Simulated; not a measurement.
# BNH (doublet): B2PLYP, RPA-PBE over a scan of the distance B1–H3, 6-31G

How well do these functionals follow the top wave-function level for BNH (doublet) over a scan of the distance B1–H3?

Program: an electronic-structure code, Gaussian basis. Level of theory: 6-31G, all electrons in the functionals, frozen cores in the correlation of double hybrids and RPA. These are calculated values, not measurements.

Plan: B2PLYP, RPA-PBE, at 0.940 Å; 1.068 Å; 1.174 Å; 1.288 Å; 1.430 Å; 1.622 Å; 1.865 Å; 2.177 Å; 2.637 Å; 3.155 Å; 4.046 Å.

18 further runs of the same task are left out: 11 that didn't finish, 7 set aside as unsound or not needed. Runs told in other sessions of the task aren't counted.

### 1 What is computed

The geometry derives from a PBE0/def2-TZVP stationary point (not a proven minimum). One bond is set to the value named and the two fragments are kept rigid.

3 atoms, charge 0, spin multiplicity 2.

Atoms are counted from 1 here; the program's logs count them from 0.

Bond lengths: B1–N2 1.306 Å, B1–H3 1.174 Å. Angles: N2–B1–H3 180.0°.

As a file:

```
B     0.0000    0.0000    0.0439
N     0.0000    0.0000   -1.2617
H     0.0000    0.0000    1.2178
```

No dispersion term is added.

The geometry shown and the zero of energy belong to the point 1.174 Å. The yardstick, FCI, and other wave-function levels (R restricted, U unrestricted, valence and pair active spaces) come from earlier runs.

### 2 B2PLYP, 0.940 Å

in.yaml reads:

```yaml
crystal:
  periodic: [false, false, false]
  atoms:
    - {symbol: B, position_ang: [0.000000, 0.000000, 0.121887]}
    - {symbol: N, position_ang: [0.000000, 0.000000, -1.183775]}
    - {symbol: H, position_ang: [0.000000, 0.000000, 1.061887]}
basis:
  gaussian: {orbitals: 6-31G}
magnetization: {spin_polarized: true, initial_magnetization: 1}
hamiltonian: {xc: {name: B2PLYP}}
correlation: {electrons: outside_noble_gas}
```

Started as:

```sh
> dft run in.yaml --threads 1 --pin off --events-out ev --progress --plain --max-ram 2393MiB
```

What it wrote:

```text
Functional definition: B2PLYP
  name "B2PLYP"
  cite "Grimme, J. Chem. Phys. 124, 034108 (2006) doi:10.1063/1.2148954"
  cite "Becke, Phys. Rev. A 38, 3098 (1988) doi:10.1103/PhysRevA.38.3098"
  cite "Lee, Yang & Parr, Phys. Rev. B 37, 785 (1988) doi:10.1103/PhysRevB.37.785"
  parameter a = 0.53
  parameter c = 0.27
  exchange = (1 - a)*b88_x + a*exact_x
  correlation = (1 - c)*lyp_c + c*(mp2_os + mp2_ss)
290 factors; integrals over basis functions are off by at most 1.2e-4 eV
mean field evaluation 1: about -2171.5605 eV, gradient 1.9e1 eV
mean field evaluation 2: about -2171.5592 eV, gradient 1.9e1 eV
mean field evaluation 4: about -2173.3656 eV, gradient 8.3e-1 eV
mean field evaluation 8: about -2173.3749 eV, gradient 5.6e-2 eV
mean field evaluation 16: about -2173.3751 eV, gradient 6.4e-6 eV
mean field -2173.37510507 eV, -79.8700619447 hartree, gradient 6.4e-6 eV, S^2 0.756437; 2 other end points of the search recorded, 0 dependent functions left out
2 core orbitals not correlated: weight in the atoms' cores, before any rotation towards them, 1.000 or more for the frozen orbitals, at most 0.000 for the correlated occupied ones
reference -2173.37519359 eV, -79.8700651980 hartree; 5, 4 occupied and 13, 14 virtual orbitals, 290 factors
second order -4.81808680 eV of doubles, -0.00000000 eV of singles
Total energy: -2174.67607703 eV, -79.9178717825 hartree
```

Run time: 0.54 s. Hardware: 1 thread of Intel Xeon at 2.80GHz, shared host.

From the report: ⟨S²⟩ of the determinant 0.756 (pure doublet: 0.75).

### 3 B2PLYP, 1.068 Å

in.yaml reads:

```yaml
crystal:
  periodic: [false, false, false]
  atoms:
    - {symbol: B, position_ang: [0.000000, 0.000000, 0.079221]}
    - {symbol: N, position_ang: [0.000000, 0.000000, -1.226441]}
    - {symbol: H, position_ang: [0.000000, 0.000000, 1.147221]}
basis:
  gaussian: {orbitals: 6-31G}
magnetization: {spin_polarized: true, initial_magnetization: 1}
hamiltonian: {xc: {name: B2PLYP}}
correlation: {electrons: outside_noble_gas}
```

Same command.

What it wrote (excerpt; [...] marks lines left out):

```text
Functional definition: B2PLYP
  name "B2PLYP"
  cite "Grimme, J. Chem. Phys. 124, 034108 (2006) doi:10.1063/1.2148954"
  cite "Becke, Phys. Rev. A 38, 3098 (1988) doi:10.1103/PhysRevA.38.3098"
  cite "Lee, Yang & Parr, Phys. Rev. B 37, 785 (1988) doi:10.1103/PhysRevB.37.785"
[...]
290 factors; integrals over basis functions are off by at most 1.7e-4 eV
[...]
mean field -2174.29523222 eV, -79.9038759940 hartree, gradient 3.0e-6 eV, S^2 0.756346; 2 other end points of the search recorded, 0 dependent functions left out
2 core orbitals not correlated: weight in the atoms' cores, before any rotation towards them, 1.000 or more for the frozen orbitals, at most 0.000 for the correlated occupied ones
reference -2174.29532277 eV, -79.9038793214 hartree; 5, 4 occupied and 13, 14 virtual orbitals, 290 factors
second order -4.87389348 eV of doubles, -0.00000000 eV of singles
Total energy: -2175.61127401 eV, -79.9522396375 hartree
```

Wall time 0.54 s (1 thread of Intel Xeon at 2.80GHz, shared host).

From the report: ⟨S²⟩ of the determinant 0.756 (pure doublet: 0.75).

### 4 B2PLYP, 1.174 Å

in.yaml reads:

```yaml
crystal:
  periodic: [false, false, false]
  atoms:
    - {symbol: B, position_ang: [0.000000, 0.000000, 0.043923]}
    - {symbol: N, position_ang: [0.000000, 0.000000, -1.261739]}
    - {symbol: H, position_ang: [0.000000, 0.000000, 1.217815]}
basis:
  gaussian: {orbitals: 6-31G}
magnetization: {spin_polarized: true, initial_magnetization: 1}
hamiltonian: {xc: {name: B2PLYP}}
correlation: {electrons: outside_noble_gas}
```

The command is unchanged.

What it wrote (excerpt; [...] marks lines left out):

```text
Functional definition: B2PLYP
  name "B2PLYP"
  cite "Grimme, J. Chem. Phys. 124, 034108 (2006) doi:10.1063/1.2148954"
  cite "Becke, Phys. Rev. A 38, 3098 (1988) doi:10.1103/PhysRevA.38.3098"
  cite "Lee, Yang & Parr, Phys. Rev. B 37, 785 (1988) doi:10.1103/PhysRevB.37.785"
[...]
290 factors; integrals over basis functions are off by at most 2.0e-4 eV
[...]
mean field -2174.44539486 eV, -79.9093943691 hartree, gradient 5.8e-6 eV, S^2 0.756273; 2 other end points of the search recorded, 0 dependent functions left out
2 core orbitals not correlated: weight in the atoms' cores, before any rotation towards them, 1.000 or more for the frozen orbitals, at most 0.000 for the correlated occupied ones
reference -2174.44548737 eV, -79.9093977688 hartree; 5, 4 occupied and 13, 14 virtual orbitals, 290 factors
second order -4.92921527 eV of doubles, -0.00000000 eV of singles
Total energy: -2175.77637549 eV, -79.9583070052 hartree
```

Run time: 1.1 s. Hardware: 1 thread of Intel Xeon at 2.80GHz, shared host.

From the report: ⟨S²⟩ of the determinant 0.756 (pure doublet: 0.75).

### 5 B2PLYP, 1.288 Å

in.yaml reads:

```yaml
crystal:
  periodic: [false, false, false]
  atoms:
    - {symbol: B, position_ang: [0.000000, 0.000000, 0.005887]}
    - {symbol: N, position_ang: [0.000000, 0.000000, -1.299775]}
    - {symbol: H, position_ang: [0.000000, 0.000000, 1.293887]}
basis:
  gaussian: {orbitals: 6-31G}
magnetization: {spin_polarized: true, initial_magnetization: 1}
hamiltonian: {xc: {name: B2PLYP}}
correlation: {electrons: outside_noble_gas}
```

The command is unchanged.

What it wrote (excerpt; [...] marks lines left out):

```text
Functional definition: B2PLYP
  name "B2PLYP"
  cite "Grimme, J. Chem. Phys. 124, 034108 (2006) doi:10.1063/1.2148954"
  cite "Becke, Phys. Rev. A 38, 3098 (1988) doi:10.1103/PhysRevA.38.3098"
  cite "Lee, Yang & Parr, Phys. Rev. B 37, 785 (1988) doi:10.1103/PhysRevB.37.785"
[...]
290 factors; integrals over basis functions are off by at most 2.2e-4 eV
[...]
mean field -2174.25922514 eV, -79.9025527579 hartree, gradient 5.6e-6 eV, S^2 0.756203; 2 other end points of the search recorded, 0 dependent functions left out
2 core orbitals not correlated: weight in the atoms' cores, before any rotation towards them, 1.000 or more for the frozen orbitals, at most 0.000 for the correlated occupied ones
reference -2174.25931955 eV, -79.9025562276 hartree; 5, 4 occupied and 13, 14 virtual orbitals, 290 factors
second order -4.99708898 eV of doubles, -0.00000000 eV of singles
Total energy: -2175.60853358 eV, -79.9521389285 hartree
```

Wall time 0.6 s (1 thread of Intel Xeon at 2.80GHz, shared host).

From the report: ⟨S²⟩ of the determinant 0.756 (pure doublet: 0.75).

From 1.174 Å: +0.168 eV.

### 6 B2PLYP, 1.430 Å

in.yaml reads:

```yaml
crystal:
  periodic: [false, false, false]
  atoms:
    - {symbol: B, position_ang: [0.000000, 0.000000, -0.041446]}
    - {symbol: N, position_ang: [0.000000, 0.000000, -1.347108]}
    - {symbol: H, position_ang: [0.000000, 0.000000, 1.388554]}
basis:
  gaussian: {orbitals: 6-31G}
magnetization: {spin_polarized: true, initial_magnetization: 1}
hamiltonian: {xc: {name: B2PLYP}}
correlation: {electrons: outside_noble_gas}
```

The command is unchanged.

What it wrote (excerpt; [...] marks lines left out):

```text
Functional definition: B2PLYP
  name "B2PLYP"
  cite "Grimme, J. Chem. Phys. 124, 034108 (2006) doi:10.1063/1.2148954"
  cite "Becke, Phys. Rev. A 38, 3098 (1988) doi:10.1103/PhysRevA.38.3098"
  cite "Lee, Yang & Parr, Phys. Rev. B 37, 785 (1988) doi:10.1103/PhysRevB.37.785"
[...]
290 factors; integrals over basis functions are off by at most 2.3e-4 eV
[...]
mean field -2173.75857001 eV, -79.8841540215 hartree, gradient 1.9e-6 eV, S^2 0.756162; 2 other end points of the search recorded, 0 dependent functions left out
2 core orbitals not correlated: weight in the atoms' cores, before any rotation towards them, 1.000 or more for the frozen orbitals, at most 0.000 for the correlated occupied ones
reference -2173.75866639 eV, -79.8841575631 hartree; 5, 4 occupied and 13, 14 virtual orbitals, 290 factors
second order -5.09453378 eV of doubles, -0.00000000 eV of singles
Total energy: -2175.13419051 eV, -79.9347071422 hartree
```

Wall time 0.54 s (1 thread of Intel Xeon at 2.80GHz, shared host).

From the report: ⟨S²⟩ of the determinant 0.756 (pure doublet: 0.75).

From 1.174 Å: +0.642 eV.

### 7 B2PLYP, 1.622 Å

in.yaml reads:

```yaml
crystal:
  periodic: [false, false, false]
  atoms:
    - {symbol: B, position_ang: [0.000000, 0.000000, 0.105446]}
    - {symbol: N, position_ang: [0.000000, 0.000000, 1.411108]}
    - {symbol: H, position_ang: [0.000000, 0.000000, -1.516554]}
basis:
  gaussian: {orbitals: 6-31G}
magnetization: {spin_polarized: true, initial_magnetization: 1}
hamiltonian: {xc: {name: B2PLYP}}
correlation: {electrons: outside_noble_gas}
```

Launched as before.

What it wrote (excerpt; [...] marks lines left out):

```text
Functional definition: B2PLYP
  name "B2PLYP"
  cite "Grimme, J. Chem. Phys. 124, 034108 (2006) doi:10.1063/1.2148954"
  cite "Becke, Phys. Rev. A 38, 3098 (1988) doi:10.1103/PhysRevA.38.3098"
  cite "Lee, Yang & Parr, Phys. Rev. B 37, 785 (1988) doi:10.1103/PhysRevB.37.785"
[...]
290 factors; integrals over basis functions are off by at most 2.3e-4 eV
[...]
mean field -2172.88579999 eV, -79.8520803147 hartree, gradient 6.3e-6 eV, S^2 0.756500; 2 other end points of the search recorded, 0 dependent functions left out
2 core orbitals not correlated: weight in the atoms' cores, before any rotation towards them, 1.000 or more for the frozen orbitals, at most 0.000 for the correlated occupied ones
reference -2172.88589858 eV, -79.8520839380 hartree; 5, 4 occupied and 13, 14 virtual orbitals, 290 factors
second order -5.25362607 eV of doubles, -0.00000000 eV of singles
Total energy: -2174.30437762 eV, -79.9042120812 hartree
```

Wall time 0.51 s (1 thread of Intel Xeon at 2.80GHz, shared host).

From the report: ⟨S²⟩ of the determinant 0.757 (pure doublet: 0.75).

From 1.174 Å: +1.472 eV.

### 8 B2PLYP, 1.865 Å

in.yaml reads:

```yaml
crystal:
  periodic: [false, false, false]
  atoms:
    - {symbol: B, position_ang: [0.000000, 0.000000, -0.186446]}
    - {symbol: N, position_ang: [0.000000, 0.000000, -1.492108]}
    - {symbol: H, position_ang: [0.000000, 0.000000, 1.678554]}
basis:
  gaussian: {orbitals: 6-31G}
magnetization: {spin_polarized: true, initial_magnetization: 1}
hamiltonian: {xc: {name: B2PLYP}}
correlation: {electrons: outside_noble_gas}
```

Same command.

What it wrote (excerpt; [...] marks lines left out):

```text
Functional definition: B2PLYP
  name "B2PLYP"
  cite "Grimme, J. Chem. Phys. 124, 034108 (2006) doi:10.1063/1.2148954"
  cite "Becke, Phys. Rev. A 38, 3098 (1988) doi:10.1103/PhysRevA.38.3098"
  cite "Lee, Yang & Parr, Phys. Rev. B 37, 785 (1988) doi:10.1103/PhysRevB.37.785"
[...]
290 factors; integrals over basis functions are off by at most 1.9e-4 eV
[...]
mean field -2171.73761841 eV, -79.8098854201 hartree, gradient 1.2e-6 eV, S^2 0.775858; 8 other end points of the search recorded, 0 dependent functions left out
2 core orbitals not correlated: weight in the atoms' cores, before any rotation towards them, 1.000 or more for the frozen orbitals, at most 0.000 for the correlated occupied ones
reference -2171.73771970 eV, -79.8098891423 hartree; 5, 4 occupied and 13, 14 virtual orbitals, 290 factors
second order -5.48287814 eV of doubles, -0.00000000 eV of singles
Total energy: -2173.21809680 eV, -79.8642919973 hartree
```

Wall time 1.5 s (1 thread of Intel Xeon at 2.80GHz, shared host).

From the report: ⟨S²⟩ of the determinant 0.776 (pure doublet: 0.75).

From 1.174 Å: +2.558 eV.

### 9 B2PLYP, 2.177 Å

in.yaml reads:

```yaml
crystal:
  periodic: [false, false, false]
  atoms:
    - {symbol: B, position_ang: [0.000000, 0.000000, -0.290446]}
    - {symbol: N, position_ang: [0.000000, 0.000000, -1.596108]}
    - {symbol: H, position_ang: [0.000000, 0.000000, 1.886554]}
basis:
  gaussian: {orbitals: 6-31G}
magnetization: {spin_polarized: true, initial_magnetization: 1}
hamiltonian: {xc: {name: B2PLYP}}
correlation: {electrons: outside_noble_gas}
```

Same command.

What it wrote (excerpt; [...] marks lines left out):

```text
Functional definition: B2PLYP
  name "B2PLYP"
  cite "Grimme, J. Chem. Phys. 124, 034108 (2006) doi:10.1063/1.2148954"
  cite "Becke, Phys. Rev. A 38, 3098 (1988) doi:10.1103/PhysRevA.38.3098"
  cite "Lee, Yang & Parr, Phys. Rev. B 37, 785 (1988) doi:10.1103/PhysRevB.37.785"
[...]
290 factors; integrals over basis functions are off by at most 1.1e-4 eV
[...]
mean field -2170.66040593 eV, -79.7702985913 hartree, gradient 3.6e-6 eV, S^2 1.223022; 8 other end points of the search recorded, 0 dependent functions left out
2 core orbitals not correlated: weight in the atoms' cores, before any rotation towards them, 1.000 or more for the frozen orbitals, at most 0.000 for the correlated occupied ones
reference -2170.66051307 eV, -79.7703025289 hartree; 5, 4 occupied and 13, 14 virtual orbitals, 290 factors
second order -5.03666799 eV of doubles, -0.00000000 eV of singles
Total energy: -2172.02041343 eV, -79.8202779452 hartree
```

It took 2.2 s on 1 thread of Intel Xeon at 2.80GHz, shared host.

From the report: ⟨S²⟩ of the determinant 1.223 (pure doublet: 0.75).

From 1.174 Å: +3.756 eV.

### 10 B2PLYP, 2.637 Å

in.yaml reads:

```yaml
crystal:
  periodic: [false, false, false]
  atoms:
    - {symbol: B, position_ang: [0.000000, 0.000000, -0.443779]}
    - {symbol: N, position_ang: [0.000000, 0.000000, -1.749441]}
    - {symbol: H, position_ang: [0.000000, 0.000000, 2.193221]}
basis:
  gaussian: {orbitals: 6-31G}
magnetization: {spin_polarized: true, initial_magnetization: 1}
hamiltonian: {xc: {name: B2PLYP}}
correlation: {electrons: outside_noble_gas}
```

Launched as before.

What it wrote (excerpt; [...] marks lines left out):

```text
Functional definition: B2PLYP
  name "B2PLYP"
  cite "Grimme, J. Chem. Phys. 124, 034108 (2006) doi:10.1063/1.2148954"
  cite "Becke, Phys. Rev. A 38, 3098 (1988) doi:10.1103/PhysRevA.38.3098"
  cite "Lee, Yang & Parr, Phys. Rev. B 37, 785 (1988) doi:10.1103/PhysRevB.37.785"
[...]
290 factors; integrals over basis functions are off by at most 1.2e-4 eV
[...]
mean field -2170.05927017 eV, -79.7482072598 hartree, gradient 8.1e-7 eV, S^2 1.609963; 9 other end points of the search recorded, 0 dependent functions left out
2 core orbitals not correlated: weight in the atoms' cores, before any rotation towards them, 1.000 or more for the frozen orbitals, at most 0.000 for the correlated occupied ones
reference -2170.05938461 eV, -79.7482114653 hartree; 5, 4 occupied and 13, 14 virtual orbitals, 290 factors
second order -4.72475463 eV of doubles, -0.00000000 eV of singles
Total energy: -2171.33506836 eV, -79.7950919785 hartree
```

Run time: 2.4 s. Hardware: 1 thread of Intel Xeon at 2.80GHz, shared host.

From the report: ⟨S²⟩ of the determinant 1.610 (pure doublet: 0.75). The determinant of B2PLYP (⟨S²⟩ 1.61) is far from a pure spin state, so its energy mixes those of several spin states; that is harmless only where they are near-degenerate.

From 1.174 Å: +4.441 eV.

### 11 B2PLYP, 3.155 Å

in.yaml reads:

```yaml
crystal:
  periodic: [false, false, false]
  atoms:
    - {symbol: B, position_ang: [0.000000, 0.000000, -0.616446]}
    - {symbol: N, position_ang: [0.000000, 0.000000, -1.922108]}
    - {symbol: H, position_ang: [0.000000, 0.000000, 2.538554]}
basis:
  gaussian: {orbitals: 6-31G}
magnetization: {spin_polarized: true, initial_magnetization: 1}
hamiltonian: {xc: {name: B2PLYP}}
correlation: {electrons: outside_noble_gas}
```

The command is unchanged.

What it wrote (excerpt; [...] marks lines left out):

```text
Functional definition: B2PLYP
  name "B2PLYP"
  cite "Grimme, J. Chem. Phys. 124, 034108 (2006) doi:10.1063/1.2148954"
  cite "Becke, Phys. Rev. A 38, 3098 (1988) doi:10.1103/PhysRevA.38.3098"
  cite "Lee, Yang & Parr, Phys. Rev. B 37, 785 (1988) doi:10.1103/PhysRevB.37.785"
[...]
290 factors; integrals over basis functions are off by at most 1.9e-4 eV
[...]
mean field -2169.88009770 eV, -79.7416227930 hartree, gradient 4.2e-7 eV, S^2 1.724563; 11 other end points of the search recorded, 0 dependent functions left out
2 core orbitals not correlated: weight in the atoms' cores, before any rotation towards them, 1.000 or more for the frozen orbitals, at most 0.000 for the correlated occupied ones
reference -2169.88022011 eV, -79.7416272914 hartree; 5, 4 occupied and 13, 14 virtual orbitals, 290 factors
second order -4.67299309 eV of doubles, -0.00000000 eV of singles
Total energy: -2171.14192824 eV, -79.7879942101 hartree
```

Run time: 3 s. Hardware: 1 thread of Intel Xeon at 2.80GHz, shared host.

From the report: ⟨S²⟩ of the determinant 1.725 (pure doublet: 0.75). The determinant of B2PLYP (⟨S²⟩ 1.72) is far from a pure spin state, so its energy mixes those of several spin states; that is harmless only where they are near-degenerate.

From 1.174 Å: +4.634 eV.

### 12 B2PLYP, 4.046 Å

in.yaml reads:

```yaml
crystal:
  periodic: [false, false, false]
  atoms:
    - {symbol: B, position_ang: [0.000000, 0.000000, -0.913446]}
    - {symbol: N, position_ang: [0.000000, 0.000000, -2.219108]}
    - {symbol: H, position_ang: [0.000000, 0.000000, 3.132554]}
basis:
  gaussian: {orbitals: 6-31G}
magnetization: {spin_polarized: true, initial_magnetization: 1}
hamiltonian: {xc: {name: B2PLYP}}
correlation: {electrons: outside_noble_gas}
```

Same command.

What it wrote (excerpt; [...] marks lines left out):

```text
Functional definition: B2PLYP
  name "B2PLYP"
  cite "Grimme, J. Chem. Phys. 124, 034108 (2006) doi:10.1063/1.2148954"
  cite "Becke, Phys. Rev. A 38, 3098 (1988) doi:10.1103/PhysRevA.38.3098"
  cite "Lee, Yang & Parr, Phys. Rev. B 37, 785 (1988) doi:10.1103/PhysRevB.37.785"
[...]
290 factors; integrals over basis functions are off by at most 2.7e-4 eV
[...]
mean field -2169.82098935 eV, -79.7394506011 hartree, gradient 9.4e-6 eV, S^2 1.754358; 11 other end points of the search recorded, 0 dependent functions left out
2 core orbitals not correlated: weight in the atoms' cores, before any rotation towards them, 1.000 or more for the frozen orbitals, at most 0.000 for the correlated occupied ones
reference -2169.82112774 eV, -79.7394556868 hartree; 5, 4 occupied and 13, 14 virtual orbitals, 290 factors
second order -4.66583025 eV of doubles, -0.00000000 eV of singles
Total energy: -2171.08090191 eV, -79.7857515336 hartree
```

It took 2.3 s on 1 thread of Intel Xeon at 2.80GHz, shared host.

From the report: ⟨S²⟩ of the determinant 1.754 (pure doublet: 0.75). The determinant of B2PLYP (⟨S²⟩ 1.75) is far from a pure spin state, so its energy mixes those of several spin states; that is harmless only where they are near-degenerate.

From 1.174 Å: +4.695 eV.

### 13 RPA-PBE, 0.940 Å

in.yaml reads:

```yaml
crystal:
  periodic: [false, false, false]
  atoms:
    - {symbol: B, position_ang: [0.000000, 0.000000, 0.121887]}
    - {symbol: N, position_ang: [0.000000, 0.000000, -1.183775]}
    - {symbol: H, position_ang: [0.000000, 0.000000, 1.061887]}
basis:
  gaussian: {orbitals: 6-31G}
magnetization: {spin_polarized: true, initial_magnetization: 1}
hamiltonian: {xc: {name: PBE}}
correlation: {method: rpa, electrons: outside_noble_gas}
```

Launched as before.

What it wrote (excerpt; [...] marks lines left out):

```text
Functional definition: PBE
  name "PBE"
  cite "Perdew, Burke & Ernzerhof, Phys. Rev. Lett. 77, 3865 (1996) doi:10.1103/PhysRevLett.77.3865"
  parent pbe
[...]
290 factors; integrals over basis functions are off by at most 1.2e-4 eV
[...]
mean field -2174.52100007 eV, -79.9121728093 hartree, gradient 2.6e-6 eV, S^2 0.751466; 9 other end points of the search recorded, 0 dependent functions left out
2 core orbitals not correlated: weight in the atoms' cores, before any rotation towards them, 1.000 or more for the frozen orbitals, at most 0.000 for the correlated occupied ones
reference -2164.49891948 eV, -79.5438681409 hartree; 5, 4 occupied and 13, 14 virtual orbitals, 290 factors
Total energy: -2171.05563933 eV, -79.7848231510 hartree
```

Wall time 1.3 s (1 thread of Intel Xeon at 2.80GHz, shared host).

From the report: ⟨S²⟩ of the determinant 0.751 (pure doublet: 0.75).

(Part 1 of 2 ends here.)
